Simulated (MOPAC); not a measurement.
Job for MOPAC: PM3 on BN, 2S+1 = 3, a point of a bond scan (R = 1.977 Å).

```
PM3 1SCF PRECISE CHARGE=0 UHF MS=1 THREADS=1
BN

B     -0.00000000 1    -0.00000000 1    -0.76883392 1
N      0.00000000 1     0.00000000 1     1.20816758 1
```

Program output:

```
*******************************************************************************
 **                                                                           **
 **                              MOPAC v23.2.5                                **
 **                                                                           **
 *******************************************************************************
 ** MOPAC's Digital Object Identifier: https://doi.org/10.5281/zenodo.6511958 **
 **                                                                           **
 ** Please cite the open-source release paper for use of this MOPAC version:  **
 ** J. E. Moussa and J. J. P. Stewart (2026)                                  **
 ** MOPAC: An open-source semiempirical molecular orbital program             **
 ** J. Open Source Softw., 11(119), 8025, https://doi.org/10.21105/joss.08025 **
 *******************************************************************************

                              PM3 CALCULATION RESULTS

 *******************************************************************************
 *  PM3        - The PM3 Hamiltonian to be used
 *  UHF        - UNRESTRICTED HARTREE-FOCK CALCULATION
 *
 *
 *
 *                 CHARGE ON SYSTEM = 0
 *
 *
 *
 *  MS=        - IN MECI, MAGNETIC COMPONENT OF SPIN =  1.0
 *  PRECISE    - TIGHTER CRITERIA TO BE USED
 *  1SCF       - DO 1 SCF AND THEN STOP
 *  THREADS=1  - MULTI-THREADING NOT USED
 *  T=         - A TIME OF 172800.0 SECONDS REQUESTED
 *  DUMP=N     - RESTART FILE WRITTEN EVERY 7200.0 SECONDS REQUESTED
 *******************************************************************************
PM3 1SCF PRECISE CHARGE=0 UHF MS=1 THREADS=1
 BN

   ATOM   CHEMICAL          X               Y               Z
  NUMBER   SYMBOL      (ANGSTROMS)     (ANGSTROMS)     (ANGSTROMS)

     1       B         -0.00000000  *  -0.00000000  *  -0.76883392  *
     2       N          0.00000000  *   0.00000000  *   1.20816758  *



          CARTESIAN COORDINATES

    NO.       ATOM           X           Y           Z

     1         B         -0.0000     -0.0000     -0.7688
     2         N          0.0000      0.0000      1.2082

  B: (PM3): J. J. P. STEWART, J. MOL. MOD., 10, 155-164 (2004)
  N: (PM3): J. J. P. STEWART, J. COMP. CHEM. 10, 209 (1989).

           Empirical Formula: N B  =     2 atoms



      MOLECULAR POINT GROUP   :   C*v


          UHF CALCULATION, NO. OF ALPHA ELECTRONS =    5
                           NO. OF BETA  ELECTRONS =    3

 -------------------------------------------------------------------------------
 PM3 1SCF PRECISE CHARGE=0 UHF MS=1 THREADS=1
 BN



     1SCF WAS SPECIFIED, SO BFGS WAS NOT USED
     SCF FIELD WAS ACHIEVED


                              PM3 CALCULATION
                                                       MOPAC v23.2.5 Linux




          FINAL HEAT OF FORMATION =        171.68376 KCAL/MOL =     718.32485 KJ/MOL


          COSMO AREA              =         71.27 SQUARE ANGSTROMS
          COSMO VOLUME            =         53.02 CUBIC ANGSTROMS

          IONIZATION POTENTIAL    =          9.557210 EV
          ALPHA SOMO LUMO (EV)    =        -10.629  1.069
          BETA  SOMO LUMO (EV)    =         -9.557  0.151
          NO. OF ALPHA ELECTRONS  =          5
          NO. OF BETA  ELECTRONS  =          3
          MOLECULAR WEIGHT        =         24.8167         POINT GROUP:  C*v

          MOLECULAR DIMENSIONS (Angstroms)

            Atom       Atom       Distance
            N     2    B     1     1.97700
            N     2    B     1     0.00000
            B     1    N     2     0.00000


          SCF CALCULATIONS        =          1





   ATOM   CHEMICAL          X               Y               Z
  NUMBER   SYMBOL      (ANGSTROMS)     (ANGSTROMS)     (ANGSTROMS)

     1       B         -0.00000000  *  -0.00000000  *  -0.76883392  *
     2       N          0.00000000  *   0.00000000  *   1.20816758  *

                             CARTESIAN COORDINATES

   1    B       -0.000000000    -0.000000000    -0.768833920
   2    N        0.000000000     0.000000000     1.208167580


           Empirical Formula: N B  =     2 atoms



      MOLECULAR POINT GROUP   :   C*v


          ALPHA EIGENVALUES
 -22.79029 -18.41529 -11.15281 -11.15281 -10.62853   1.06919   1.06919   2.69294


           BETA EIGENVALUES
 -22.31541 -16.79054  -9.55721   0.15057   0.15057   2.00611   2.00611   2.74213


              NET ATOMIC CHARGES AND DIPOLE CONTRIBUTIONS

  ATOM NO.   TYPE          CHARGE      No. of ELECS.   s-Pop       p-Pop
    1          B           0.452340        2.5477     1.96288     0.58478
    2          N          -0.452340        5.4523     1.91530     3.53704
 DIPOLE           X         Y         Z       TOTAL
 POINT-CHG.     0.000     0.000    -4.295     4.295
 HYBRID         0.000    -0.000     0.581     0.581
 SUM            0.000    -0.000    -3.715     3.715


          ATOMIC ORBITAL ELECTRON POPULATIONS

     Atom    s        px        py        pz
    1  B   1.96288   0.02322   0.02322   0.53835
    2  N   1.91530   0.97678   0.97678   1.58347


                    (SZ)    =    1.000000
                    (S**2)  =    2.013166


          ATOMIC ORBITAL SPIN POPULATIONS

    Atom   Total    s     px     py     pz
         Atomic
    1  B -0.0494  0.004  0.023  0.023 -0.099
    2  N  2.0494  0.009  0.977  0.977  0.087

 **********************
 *                    *
 * JOB ENDED NORMALLY *
 *                    *
 **********************




 == MOPAC DONE ==
```

The run finished.

Cost: very roughly 0.03 core-seconds.
